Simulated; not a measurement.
Rock-salt BaSe was calculated with PBE0 (PAW).

Run with plane-wave cutoff 460 eV, 8×8×8 k mesh, Fermi–Dirac smearing 0.01 eV, scalar-relativistic PAW data made under PBE.

Energies at three volumes about the minimum:

| V (Å³/atom) | E − E_lowest (meV/atom) |
|---|---|
| 35.276 | 5.18 |
| 36.439 | 0.00 |
| 37.350 | 2.27 |

Task: Fit a parabola by hand: where is the minimum, what lattice constant follows, and what is the bulk modulus?

Result: Slopes: (0.00 − 5.18)/(36.439 − 35.276) = -4.454 and (2.27 − 0.00)/(37.350 − 36.439) = 2.492 meV/Å³. Curvature E″ = 2 × (2.492 − (-4.454))/(37.350 − 35.276) = 6.698 meV/Å⁶. From the middle of the first interval, the slope vanishes at V0 = 35.8575 − (-4.454)/6.698 = 36.522 Å³/atom. B = V0 E″ = 36.522 × 6.698 meV/Å³ × 0.1602 GPa per meV/Å³ = 39.2 GPa. With 8 atoms in the cube, a = (8 × 36.522)^(1/3) = 6.636 Å. The full Birch–Murnaghan fit to all volumes gives V0 = 36.497 Å³/atom and B0 = 38.3 GPa.

Measured, for comparison: lattice constant a 6.595 Å (room temperature, not corrected to a static lattice; as tabulated in Lucero et al. (2012), arXiv:1111.4515).
